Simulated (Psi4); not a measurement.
# C2H3F (SMILES C=CF) at wB97M-V/def2-TZVP, part 2 of 2

Psi4 1.11. Earlier steps stand in the parts before.

### Step 3. The doublet cation at the same level

Contents of c2h3f.xyz:

```xyz
6
C2H3F
C     -0.536200     0.076400    -0.442800
C      0.490000    -0.016300     0.376600
F      0.966200    -1.192400     0.795500
H     -1.043900    -0.803300    -0.816600
H     -0.880200     1.054100    -0.749700
H      1.046100     0.817400     0.790700
```

Contents of job.py:

```python
import psi4

psi4.set_memory(1600000000)
psi4.set_num_threads(1)
psi4.set_output_file('run.log', False)

with open('c2h3f.xyz') as f:
    atoms = ''.join(f.readlines()[2:])
mol = psi4.geometry('1 2\n' + atoms + 'symmetry c1')

options = {'reference': 'uks', 'puream': True, 'e_convergence': 1e-09, 'd_convergence': 1e-08, 'scf_type': 'pk', 'dft_radial_points': 99, 'dft_spherical_points': 590, 'maxiter': 200}
psi4.set_options(options)

e_tot = psi4.energy('wb97m-v/def2-TZVP')
print('E =', round(e_tot, 9))
```

Launch:

```sh
$ python job.py
```

run.log:

```text
h
    h
    h

    -----------------------------------------------------------------------

    Memory:     1.5 GiB
    Threads:    1
                ecpint, einsums, f̶o̶r̶t̶e̶, gauxc, gcp, g̶d̶m̶a̶, geometric, g̶p̶u̶_̶d̶f̶c̶c̶,
                i̶n̶t̶e̶g̶r̶a̶t̶o̶r̶x̶x̶, i̶p̶i̶, libefp, m̶d̶i̶, m̶p̶2̶d̶, m̶r̶c̶c̶, ooo,
                o̶p̶e̶n̶f̶e̶r̶m̶i̶o̶n̶p̶s̶i̶4̶, pcmsolver, p̶s̶i̶4̶f̶o̶c̶k̶c̶i̶, p̶s̶i̶x̶a̶s̶,
                p̶y̶e̶i̶n̶s̶u̶m̶s̶, r̶e̶s̶p̶, s̶i̶m̶i̶n̶t̶, s̶n̶s̶m̶p̶2̶,
                v̶2̶r̶d̶m̶_̶c̶a̶s̶s̶c̶f̶

   => Loading Basis Set <=

    Name: DEF2-TZVP
    Role: ORBITAL
    Keyword: BASIS

         ---------------------------------------------------------
                                   SCF
                              UKS Reference
                        1 Threads,   1525 MiB Core
         ---------------------------------------------------------

  ==> Geometry <==

    Molecular point group: c1
    Full point group: C1

    Geometry (in Angstrom), charge = 1, multiplicity = 2:

       Center              X                  Y                   Z               Mass
    ------------   -----------------  -----------------  -----------------  -----------------
         C           -0.903785752632     0.529574403579    -0.736946200306    12.000000000000
         C            0.122414247368     0.436874403579     0.082453799694    12.000000000000
         F            0.598614247368    -0.739225596421     0.501353799694    18.998403162730
         H           -1.411485752632    -0.350125596421    -1.110746200306     1.007825032230
         H           -1.247785752632     1.507274403579    -1.043846200306     1.007825032230
         H            0.678514247368     1.270574403579     0.496553799694     1.007825032230

  Running in c1 symmetry.

  Rotational constants: A =      2.20261  B =      0.35701  C =      0.30722 [cm^-1]
  Rotational constants: A =  66032.71614  B =  10702.89472  C =   9210.08123 [MHz]
  Nuclear repulsion =   67.793297819280994

  Charge       = 1
  Multiplicity = 2
  Electrons    = 23
  Nalpha       = 12
  Nbeta        = 11

  ==> Algorithm <==

  SCF Algorithm Type is PK.
  DIIS enabled.
  MOM disabled.
  Fractional occupation disabled.
  Guess Type is SAD.
  Energy threshold   = 1.00e-09
  Density threshold  = 1.00e-08
  Integral threshold = 1.00e-12

  ==> Primary Basis <==

  Basis Set: DEF2-TZVP
    Blend: DEF2-TZVP
    Number of shells: 45
    Number of basis functions: 111
    Number of Cartesian functions: 126
    Spherical Harmonics?: true
    Max angular momentum: 3

  ==> DFT Potential <==

   => LibXC <=

    Version 7.1.2

   => Composite Functional: WB97M-V <=

    wB97M-V Hyb-GGA Exchange-Correlation Functional

    Deriv               =              1
    GGA                 =           TRUE
    Meta                =           TRUE

    Exchange Hybrid     =           TRUE
    MP2 Hybrid          =          FALSE

   => Exchange-Correlation Functionals <=

    1.0000   wB97M-V exchange-correlation functional

   => Exact (HF) Exchange <=

    0.8500            HF,LR [omega = 0.3000]
    0.1500               HF

   => LibXC Density Thresholds  <==

    XC_HYB_MGGA_XC_WB97M_V:  1.00E-13

   => VV10 Non-Local Parameters <=

    VV10 B              =     6.0000E+00
    VV10 C              =     1.0000E-02

   => Molecular Quadrature <=

    Radial Scheme          =       TREUTLER
    Pruning Scheme         =           NONE
    Nuclear Scheme         =       TREUTLER

    Blocking Scheme        =         OCTREE
    BS radius alpha        =              1
    Pruning alpha          =              1
    Radial Points          =             99
    Spherical Points       =            590
    Total Points           =         335941
    Total Blocks           =           2440
    Max Points             =            256
    Max Functions          =            110
    Weights Tolerance      =       1.00E-15

  ==> Integral Setup <==

  Using in-core PK algorithm.
   Calculation information:
      Number of atoms:                   6
      Number of AO shells:              45
      Number of primitives:             78
      Number of atomic orbitals:       126
      Number of basis functions:       111

      Integral cutoff                 1.00e-12
      Number of threads:                 1

  Performing in-core PK
  Using 57967308 doubles for integral storage.
  We computed 513026 shell quartets total.
  Whereas there are 536130 unique shell quartets.

  Computing range-separated integrals for PK
  We computed 513026 wK shell quartets total.
  Whereas there are 536130 wK unique shell quartets.

  ==> DiskJK: Disk-Based J/K Matrices <==

    J tasked:                  Yes
    K tasked:                  Yes
    wK tasked:                 Yes
    Omega:               3.000E-01
    Memory [MiB]:             1029
    Schwarz Cutoff:          1E-12

  Cached 4.8% of DFT collocation blocks in 0.104 [GiB].

  Minimum eigenvalue in the overlap matrix is 1.8363301983E-04.
  Reciprocal condition number of the overlap matrix is 2.6776870998E-05.
    Using symmetric orthogonalization.

  ==> Pre-Iterations <==

  SCF Guess: Superposition of Atomic Densities via on-the-fly atomic UHF (no occupation information).

   -------------------------
    Irrep   Nso     Nmo
   -------------------------
     A        111     111
   -------------------------
    Total     111     111
   -------------------------

  ==> Iterations <==

                        Total Energy        Delta E     RMS |[F,P]|

   @UKS iter SAD:  -177.19838628569792   -1.77198e+02   0.00000e+00
   @UKS iter   1:  -177.40477676145457   -2.06390e-01   2.67633e-03 ADIIS/DIIS
   @UKS iter   2:  -177.43664117834675   -3.18644e-02   1.71148e-03 ADIIS/DIIS
   @UKS iter   3:  -177.45068546986792   -1.40443e-02   5.15511e-04 ADIIS/DIIS
   @UKS iter   4:  -177.45189976029491   -1.21429e-03   2.73253e-04 ADIIS/DIIS
   @UKS iter   5:  -177.45230036422976   -4.00604e-04   5.74333e-05 DIIS
   @UKS iter   6:  -177.45238662850062   -8.62643e-05   3.77880e-05 DIIS
   @UKS iter   7:  -177.45242285491642   -3.62264e-05   1.20315e-05 DIIS
   @UKS iter   8:  -177.45242640883717   -3.55392e-06   4.08726e-06 DIIS
   @UKS iter   9:  -177.45242683854144   -4.29704e-07   7.67718e-07 DIIS
   @UKS iter  10:  -177.45242684941681   -1.08754e-08   1.62815e-07 DIIS
   @UKS iter  11:  -177.45242684989384   -4.77030e-10   4.31740e-08 DIIS
   @UKS iter  12:  -177.45242684992650   -3.26565e-11   1.05907e-08 DIIS
   @UKS iter  13:  -177.45242684992846   -1.96110e-12   2.41531e-09 DIIS
  Energy and wave function converged.

  ==> Post-Iterations <==

   Electrons on quadrature grid:
      Nalpha   =   11.9999999823 ; deviation = -1.769e-08
      Nbeta    =   10.9999999791 ; deviation = -2.085e-08
      Ntotal   =   22.9999999615 ; deviation = -3.855e-08

   @Spin Contamination Metric:   2.667462478E-03
   @S^2 Expected:                7.500000000E-01
   @S^2 Observed:                7.526674625E-01
   @S   Expected:                5.000000000E-01
   @S   Observed:                5.000000000E-01

    Orbital Energies [Eh]
    ---------------------

    Alpha Occupied:

       1A    -25.229451     2A    -10.774207     3A    -10.693336
       4A     -1.665337     5A     -1.242180     6A     -1.027808
       7A     -0.947452     8A     -0.907220     9A     -0.889065
      10A     -0.815618    11A     -0.780762    12A     -0.711602

    Alpha Virtual:

      13A     -0.222220    14A     -0.099252    15A     -0.080628
      16A     -0.064761    17A     -0.027480    18A      0.022707
      19A      0.031448    20A      0.037489    21A      0.112771
      22A      0.118633    23A      0.134408    24A      0.165737
      25A      0.231676    26A      0.254651    27A      0.272959
      28A      0.323856    29A      0.338676    30A      0.354346
      31A      0.481555    32A      0.492755    33A      0.498266
      34A      0.566438    35A      0.586704    36A      0.663510
      37A      0.682097    38A      0.775875    39A      0.800227
      40A      0.889183    41A      0.900745    42A      0.997267
      43A      1.034601    44A      1.148302    45A      1.159239
      46A      1.302698    47A      1.328117    48A      1.374850
      49A      1.453647    50A      1.498233    51A      1.541841
      52A      1.590417    53A      1.593120    54A      1.697671
      55A      1.747225    56A      1.843261    57A      1.969903
      58A      1.970210    59A      2.059137    60A      2.087899
      61A      2.134222    62A      2.213711    63A      2.252335
      64A      2.273350    65A      2.334255    66A      2.374297
      67A      2.494637    68A      2.498899    69A      2.553083
      70A      2.584345    71A      2.715344    72A      2.726357
      73A      2.775213    74A      2.806336    75A      2.825804
      76A      2.841734    77A      2.886250    78A      2.971590
      79A      3.020523    80A      3.073224    81A      3.110118
      82A      3.134804    83A      3.216870    84A      3.307629
      85A      3.411215    86A      3.589195    87A      3.653253
      88A      3.663973    89A      3.814036    90A      3.889303
      91A      4.035174    92A      4.076025    93A      4.246805
      94A      4.338129    95A      4.553060    96A      5.044194
      97A      6.697967    98A      6.702443    99A      6.801328
     100A      6.836074   101A      7.046579   102A      7.189089
     103A      7.264333   104A      8.148825   105A      8.217751
     106A      8.575597   107A      8.697845   108A      8.813034
     109A     21.973006   110A     22.674461   111A     57.301000

    Beta Occupied:

       1A    -25.223981     2A    -10.769525     3A    -10.685408
       4A     -1.654384     5A     -1.211237     6A     -1.016722
       7A     -0.938946     8A     -0.897013     9A     -0.847985
      10A     -0.808235    11A     -0.774395

    Beta Virtual:

      12A     -0.394855    13A     -0.167539    14A     -0.092028
      15A     -0.074983    16A     -0.059292    17A     -0.024751
      18A      0.019990    19A      0.035278    20A      0.036590
      21A      0.118436    22A      0.131284    23A      0.133928
      24A      0.167291    25A      0.235696    26A      0.261801
      27A      0.285643    28A      0.346721    29A      0.357545
      30A      0.363920    31A      0.483057    32A      0.504522
      33A      0.516713    34A      0.578941    35A      0.589735
      36A      0.678480    37A      0.694544    38A      0.782722
      39A      0.804823    40A      0.904181    41A      0.913450
      42A      1.007085    43A      1.044860    44A      1.163384
      45A      1.199244    46A      1.318973    47A      1.356025
      48A      1.389869    49A      1.466656    50A      1.510556
      51A      1.552540    52A      1.601188    53A      1.608442
      54A      1.714151    55A      1.761584    56A      1.862108
      57A      1.983654    58A      1.986540    59A      2.083376
      60A      2.101668    61A      2.145155    62A      2.223807
      63A      2.269559    64A      2.323661    65A      2.348074
      66A      2.392491    67A      2.513985    68A      2.528932
      69A      2.564793    70A      2.612933    71A      2.734472
      72A      2.754605    73A      2.810355    74A      2.835579
      75A      2.845850    76A      2.877208    77A      2.917448
      78A      2.993507    79A      3.060354    80A      3.101624
      81A      3.142076    82A      3.180715    83A      3.250621
      84A      3.344238    85A      3.430057    86A      3.614083
      87A      3.683045    88A      3.687481    89A      3.848232
      90A      3.920743    91A      4.097156    92A      4.117251
      93A      4.306201    94A      4.384761    95A      4.590740
      96A      5.056821    97A      6.712112    98A      6.716614
      99A      6.811268   100A      6.847064   101A      7.059080
     102A      7.195819   103A      7.269317   104A      8.170163
     105A      8.239672   106A      8.595775   107A      8.703232
     108A      8.822095   109A     21.979701   110A     22.683519
     111A     57.306158

    Final Occupation by Irrep:
              A
    DOCC [    11 ]
    SOCC [     1 ]
    NA   [    12 ]
    NB   [    11 ]

  @UKS Final Energy:  -177.45242684992846

   => Energetics <=

    Nuclear Repulsion Energy =             67.7932978192809941
    One-Electron Energy =                -370.0819605878116363
    Two-Electron Energy =                 140.5838217666022558
    DFT Exchange-Correlation Energy =     -15.8429321235299767
    Empirical Dispersion Energy =           0.0000000000000000
    VV10 Nonlocal Energy =                  0.0953462755299023
    Total Energy =                       -177.4524268499284574

  UHF NO Occupations:
  HONO-2 :   10  A 1.9996878
  HONO-1 :   11  A 1.9993365
  HONO-0 :   12  A 1.0000000
  LUNO+0 :   13  A 0.0006635
  LUNO+1 :   14  A 0.0003122
  LUNO+2 :   15  A 0.0001882
  LUNO+3 :   16  A 0.0001025

Computation Completed

Properties will be evaluated at   0.000000,   0.000000,   0.000000 [a0]

Properties computed using the SCF density matrix

 Multipole Moments:

 ------------------------------------------------------------------------------------
     Multipole            Electronic (a.u.)      Nuclear  (a.u.)        Total (a.u.)
 ------------------------------------------------------------------------------------

 L = 1.  Multiply by 2.5417464519 to convert [e a0] to [Debye]
 Dipole X            :          1.6033336           -2.4216048           -0.8182712
 Dipole Y            :         -1.7743999            2.9732680            1.1988682
 Dipole Z            :          1.3356215           -2.0273148           -0.6916933
 Magnitude           :                                                    1.6078844

 ------------------------------------------------------------------------------------

	total time  =        100 seconds =       1.67 minutes
```

The script printed:

```text
E = -177.45242685
```

It took 1.7 min on 1 thread of Intel Xeon 6975P-C (Granite Rapids), shared host; peak memory 0.78 GiB.

### Step 4. What came out

This closing draws on all 2 parts.

At wB97M-V/def2-TZVP:

```
                                          quantity          value
                       singlet C2H3F: total energy  -177.83445 Eh
                      singlet C2H3F: dipole moment         1.34 D
                        singlet C2H3F: HOMO energy      -10.05 eV
                        singlet C2H3F: LUMO energy        2.44 eV
                      singlet C2H3F: HOMO–LUMO gap       12.48 eV
                      doublet cation: total energy  -177.45243 Eh
doublet cation: HOMO energy (highest over α and β)      -19.36 eV
 doublet cation: LUMO energy (lowest over α and β)      -10.74 eV
                              doublet cation: ⟨S²⟩          0.753
vertical ionisation energy (to the doublet cation)      10.395 eV
```

**Reading.** The vertical ionisation energy comes to 10.40 eV (240 kcal/mol). The negative HOMO energy of the first species, 10.05 eV, lies 0.35 eV below that difference. At wB97M-V/def2-TZVP: Experiment gives 1.43 D for the dipole moment (NIST CCCBDB), so the computed value is 0.09 D (6 %) too low.
